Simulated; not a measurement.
**C₂H₃F₃S: single points with varied inputs**

How do the results and run time of C₂H₃F₃S respond when the settings are drawn wide?

Computed with an electronic-structure code, Gaussian basis. Level: the settings change from run to run.

### 1 The geometry

The structure was relaxed beforehand with PBE0-D4 in a triple-zeta def2 set.

SMILES `CSC(F)(F)F`, 9 atoms, charge 0, spin multiplicity 1.

Atoms are counted from 1 here; the program's logs count them from 0.

Bond lengths: C1–S2 1.799 Å, C1–H7 1.090 Å, C1–H8 1.089 Å, C1–H9 1.089 Å, S2–C3 1.797 Å, C3–F4 1.338 Å, C3–F5 1.331 Å, C3–F6 1.338 Å. Angles: S2–C1–H7 105.7°, S2–C1–H8 111.0°, S2–C1–H9 111.0°, H7–C1–H8 109.1°, H7–C1–H9 109.1°, H8–C1–H9 110.8°, C1–S2–C3 98.4°, S2–C3–F4 112.9°, S2–C3–F5 108.3°, S2–C3–F6 112.9°, F4–C3–F5 108.0°, F4–C3–F6 106.4°, F5–C3–F6 108.0°.

### 2 r2SCANh/aug-cc-pVDZ

Set apart from the defaults: D3(BJ) with three-body dispersion.

Input file in.yaml:

```yaml
crystal:
  periodic: [false, false, false]
  atoms:
    - {symbol: C, position_ang: [-0.264557, -1.100088, 0.810138]}
    - {symbol: S, position_ang: [1.180656, -0.334511, 0.060101]}
    - {symbol: C, position_ang: [0.352418, 1.022751, -0.776842]}
    - {symbol: F, position_ang: [-0.550054, 0.609373, -1.673643]}
    - {symbol: F, position_ang: [1.270569, 1.742003, -1.418169]}
    - {symbol: F, position_ang: [-0.296527, 1.835610, 0.064455]}
    - {symbol: H, position_ang: [0.112472, -1.958337, 1.366302]}
    - {symbol: H, position_ang: [-0.961941, -1.447420, 0.049246]}
    - {symbol: H, position_ang: [-0.754434, -0.415783, 1.501312]}
basis:
  gaussian: {orbitals: aug-cc-pVDZ}
hamiltonian: {xc: {name: r2SCANh}, dispersion: d3bjatm}
output: {forces: true}
```

Started as:

```console
dft run in.yaml --threads 4 --pin off --events-out ev --progress --plain --max-ram 10444MiB
```

The log of the run, cut to the lines that bear on the results:

```text
Functional definition: r2SCANh
  name "r2SCANh"
  cite "Bursch, Neugebauer, Ehlert & Grimme, J. Chem. Phys. 156, 134105 (2022) doi:10.1063/5.0086040"
  cite "Furness, Kaplan, Ning, Perdew & Sun, J. Phys. Chem. Lett. 11, 8208 (2020) doi:10.1021/acs.jpclett.0c02405"
  cite "Furness, Kaplan, Ning, Perdew & Sun, J. Phys. Chem. Lett. 11, 9248 (2020) doi:10.1021/acs.jpclett.0c03077"
  parent r2scan
[...]
1636 factors; integrals over basis functions are off by at most 6.7e-4 eV
[...]
mean field -21104.52915620 eV, -775.5771413268 hartree, gradient 2.9e-5 eV, S^2 0.000000; 0 other end points of the search recorded, 0 dependent functions left out
[...]
reference -21104.52917621 eV, -775.5771420622 hartree; 29, 29 occupied and 140, 140 virtual orbitals, 1636 factors
Total energy: -21104.57757540 eV, -775.5789206995 hartree
Atom 0 at    -0.264557    -1.100088     0.810138 Å, force    -0.163085    -0.056755     0.064232 eV/Å
Atom 1 at     1.180656    -0.334511     0.060101 Å, force     0.420870    -0.035935    -0.035751 eV/Å
Atom 2 at     0.352418     1.022751    -0.776842 Å, force     0.180312    -0.296717     0.183334 eV/Å
Atom 3 at    -0.550054     0.609373    -1.673643 Å, force    -0.401298    -0.183853    -0.374665 eV/Å
Atom 4 at     1.270569     1.742003    -1.418169 Å, force     0.392155     0.309954    -0.275853 eV/Å
Atom 5 at    -0.296527     1.835610     0.064455 Å, force    -0.293349     0.339446     0.365824 eV/Å
Atom 6 at     0.112472    -1.958337     1.366302 Å, force     0.049047    -0.132249     0.086269 eV/Å
Atom 7 at    -0.961941    -1.447420     0.049246 Å, force    -0.110821    -0.063135    -0.135233 eV/Å
Atom 8 at    -0.754434    -0.415783     1.501312 Å, force    -0.073830     0.119243     0.121843 eV/Å
Dipole moment:    -0.181782    -0.355772     0.277442 e Å
```

Run time: 4.4 s. Hardware: 4 threads of AMD EPYC 7B13, shared host; peak memory 0.54 GiB.

Largest force 0.579 eV/Å, dipole 2.34 D.

### 3 revPBE0/aug-cc-pVDZ

Options: charge +1, multiplicity 2.

Edit in.yaml of step 2 so:

```diff
@@ -14,3 +14,4 @@
   gaussian: {orbitals: aug-cc-pVDZ}
-hamiltonian: {xc: {name: r2SCANh}, dispersion: d3bjatm}
-output: {forces: true}
+total_charge: 1
+magnetization: {spin_polarized: true, initial_magnetization: 1}
+hamiltonian: {xc: {name: revPBE0}}
```

Same command.

The log of the run, cut to the lines that bear on the results:

```text
Functional definition: revPBE0
  name "revPBE0"
  cite "Zhang & Yang, Phys. Rev. Lett. 80, 890 (1998) doi:10.1103/PhysRevLett.80.890"
  cite "Adamo & Barone, J. Chem. Phys. 110, 6158 (1999) doi:10.1063/1.478522"
  cite "Perdew, Burke & Ernzerhof, Phys. Rev. Lett. 77, 3865 (1996) doi:10.1103/PhysRevLett.77.3865"
[...]
1575 factors; their error is unknown
[...]
mean field -21093.86497310 eV, -775.1852398263 hartree, gradient 2.7e-5 eV, S^2 0.755282; 0 other end points of the search recorded, 0 dependent functions left out
reference -21093.86502307 eV, -775.1852416626 hartree; 29, 28 occupied and 140, 141 virtual orbitals, 1575 factors
Total energy: -21093.86502307 eV, -775.1852416626 hartree
```

Run time: 3.9 s. Hardware: 4 threads of AMD EPYC 7B13, shared host; peak memory 0.64 GiB.

⟨S²⟩ 0.755.

### 4 RPA/6-31++G**

Set apart from the defaults: atoms shaken by 0.15 Å, finite nuclei, high accuracy.

Input file in.yaml:

```yaml
crystal:
  periodic: [false, false, false]
  atoms:
    - {symbol: C, position_ang: [-0.359183, -1.280087, 0.652165]}
    - {symbol: S, position_ang: [1.241088, -0.102911, 0.157992]}
    - {symbol: C, position_ang: [0.255251, 1.123154, -0.790061]}
    - {symbol: F, position_ang: [-0.431020, 0.764855, -1.828127]}
    - {symbol: F, position_ang: [1.585573, 1.758878, -1.393397]}
    - {symbol: F, position_ang: [-0.104449, 1.853799, 0.428729]}
    - {symbol: H, position_ang: [0.171589, -1.840948, 1.400414]}
    - {symbol: H, position_ang: [-1.011154, -1.326855, 0.221078]}
    - {symbol: H, position_ang: [-0.593908, -0.510157, 1.837383]}
basis:
  gaussian: {orbitals: "6-31++G**", nuclear_model: gaussian}
hamiltonian: {xc: {name: HSE06}}
correlation: {method: rpa}
accuracy: high
```

Launched as before.

The log of the run, cut to the lines that bear on the results:

```text
Functional definition: HSE06
  name "HSE06"
  cite "Heyd, Scuseria & Ernzerhof, J. Chem. Phys. 118, 8207 (2003) doi:10.1063/1.1564060"
  cite "Krukau, Vydrov, Izmaylov & Scuseria, J. Chem. Phys. 125, 224106 (2006) doi:10.1063/1.2404663"
  cite "Heyd & Scuseria, J. Chem. Phys. 120, 7274 (2004) doi:10.1063/1.1668634"
  cite "Ernzerhof & Perdew, J. Chem. Phys. 109, 3313 (1998) doi:10.1063/1.476928"
  cite "Perdew, Burke & Ernzerhof, Phys. Rev. Lett. 77, 3865 (1996) doi:10.1103/PhysRevLett.77.3865"
  parent pbe
[...]
  # The whole range is PBE's own exchange, as in plane waves. The composition of these papers is wPBEh.
[...]
2883 factors; integrals over basis functions are off by at most 3.7e-9 eV
140 factors; integrals over basis functions are off by at most 1.4e-9 eV
[...]
mean field -21086.29955272 eV, -774.9072157553 hartree, gradient 1.9e-8 eV, S^2 0.000000; 0 other end points of the search recorded, 0 dependent functions left out
10 core orbitals not correlated: weight in the atoms' cores, before any rotation towards them, 1.000 or more for the frozen orbitals, at most 0.000 for the correlated occupied ones
reference -21033.00082604 eV, -772.9485236771 hartree; 19, 19 occupied and 107, 107 virtual orbitals, 2883 factors
Total energy: -21069.99145510 eV, -774.3079042217 hartree
```

It took 9 s on 4 threads of AMD EPYC 7B13, shared host; peak memory 0.73 GiB.

### 5 SVWN5/ANO-RCC-VTZP

This run has atoms shaken by 0.03 Å, finite nuclei.

Input file in.yaml:

```yaml
crystal:
  periodic: [false, false, false]
  atoms:
    - {symbol: C, position_ang: [-0.283647, -1.108928, 0.803799]}
    - {symbol: S, position_ang: [1.173210, -0.341684, 0.019795]}
    - {symbol: C, position_ang: [0.417880, 1.034855, -0.782615]}
    - {symbol: F, position_ang: [-0.516410, 0.611432, -1.687529]}
    - {symbol: F, position_ang: [1.295290, 1.747673, -1.393610]}
    - {symbol: F, position_ang: [-0.262770, 1.829780, 0.043233]}
    - {symbol: H, position_ang: [0.153280, -1.944806, 1.402685]}
    - {symbol: H, position_ang: [-0.978392, -1.503643, 0.092111]}
    - {symbol: H, position_ang: [-0.760266, -0.445849, 1.472449]}
basis:
  gaussian: {orbitals: ANO-RCC-VTZP, nuclear_model: gaussian}
hamiltonian: {xc: {name: SVWN5}}
output: {forces: true}
```

The command is unchanged.

The log of the run, cut to the lines that bear on the results:

```text
Functional definition: SVWN5
  name "SVWN5"
  cite "Dirac, Proc. Camb. Phil. Soc. 26, 376 (1930) doi:10.1017/S0305004100016108"
  cite "Slater, Phys. Rev. 81, 385 (1951) doi:10.1103/PhysRev.81.385"
  cite "Vosko, Wilk & Nusair, Can. J. Phys. 58, 1200 (1980) doi:10.1139/p80-159"
[...]
1578 factors; their error is unknown
[...]
mean field -21043.70671893 eV, -773.3419579838 hartree, gradient 5.8e-5 eV, S^2 0.000000; 0 other end points of the search recorded, 0 dependent functions left out
[...]
reference -21043.70678486 eV, -773.3419604068 hartree; 29, 29 occupied and 197, 197 virtual orbitals, 1578 factors
Total energy: -21043.70678486 eV, -773.3419604068 hartree
Relativity: scalar
Atom 0 at    -0.283647    -1.108928     0.803799 Å, force     1.857572    -0.727115    -0.158536 eV/Å
Atom 1 at     1.173210    -0.341684     0.019795 Å, force     0.071616    -0.666955     0.560437 eV/Å
Atom 2 at     0.417880     1.034855    -0.782615 Å, force    -2.032843    -0.906923     0.107691 eV/Å
Atom 3 at    -0.516410     0.611432    -1.687529 Å, force     0.341782     0.171054     0.073835 eV/Å
Atom 4 at     1.295290     1.747673    -1.393610 Å, force     1.255473     0.757595    -0.851540 eV/Å
Atom 5 at    -0.262770     1.829780     0.043233 Å, force    -0.146380     0.248526     0.443470 eV/Å
Atom 6 at     0.153280    -1.944806     1.402685 Å, force    -0.228098     0.363114    -0.340604 eV/Å
Atom 7 at    -0.978392    -1.503643     0.092111 Å, force    -0.500461    -0.318122    -0.750696 eV/Å
Atom 8 at    -0.760266    -0.445849     1.472449 Å, force    -0.618660     1.078826     0.915941 eV/Å
Dipole moment:    -0.116716    -0.339829     0.297003 e Å
```

Run time: 3.4 s. Hardware: 4 threads of AMD EPYC 7B13, shared host; peak memory 0.44 GiB.

Largest force 2.229 eV/Å, dipole 2.24 D.

### 6 B97M-V/aug-pcseg-2

This run has the search for lower states set to full.

Input file in.yaml:

```yaml
crystal:
  periodic: [false, false, false]
  atoms:
    - {symbol: C, position_ang: [-0.264557, -1.100088, 0.810138]}
    - {symbol: S, position_ang: [1.180656, -0.334511, 0.060101]}
    - {symbol: C, position_ang: [0.352418, 1.022751, -0.776842]}
    - {symbol: F, position_ang: [-0.550054, 0.609373, -1.673643]}
    - {symbol: F, position_ang: [1.270569, 1.742003, -1.418169]}
    - {symbol: F, position_ang: [-0.296527, 1.835610, 0.064455]}
    - {symbol: H, position_ang: [0.112472, -1.958337, 1.366302]}
    - {symbol: H, position_ang: [-0.961941, -1.447420, 0.049246]}
    - {symbol: H, position_ang: [-0.754434, -0.415783, 1.501312]}
basis:
  gaussian: {orbitals: aug-pcseg-2}
hamiltonian: {xc: {name: B97M-V}}
scf: {lower_state_search: full}
```

The command is unchanged.

The log of the run, cut to the lines that bear on the results:

```text
Functional definition: B97M-V
  name "B97M-V"
  cite "Mardirossian & Head-Gordon, J. Chem. Phys. 142, 074111 (2015) doi:10.1063/1.4907719"
  cite "Becke, J. Chem. Phys. 107, 8554 (1997) doi:10.1063/1.475007"
  cite "Vydrov & Van Voorhis, J. Chem. Phys. 133, 244103 (2010) doi:10.1063/1.3521275"
  # Of w^i u^j: cxij and so on, Table III.
[...]
  gx(w, u) = cx00 + cx01*u + cx02*u^2 + (cx10 + cx11*u)*w
  gss(w, u) = css00 + css02*u^2 + css10*w + (css32*w^3 + css42*w^4)*u^2
  gos(w, u) = cos00 + cos01*u + cos03*u^3 + cos10*w + cos32*w^3*u^2
[...]
      + integral(e_c_pw_mod_opposite_spin*gos(b97_w_opposite, b97_u_opposite)) + vv10(b, c)
1506 factors; their error is unknown
[...]
mean field -21107.86885123 eV, -775.6998728553 hartree, gradient 1.9e-5 eV, S^2 0.000000; 0 other end points of the search recorded, 0 dependent functions left out
reference -21107.86894965 eV, -775.6998764722 hartree; 29, 29 occupied and 320, 320 virtual orbitals, 1506 factors
Total energy: -21107.86894965 eV, -775.6998764722 hartree
```

It took 12 s on 4 threads of AMD EPYC 7B13, shared host; peak memory 0.72 GiB.

(Part 1 of 2 ends here.)
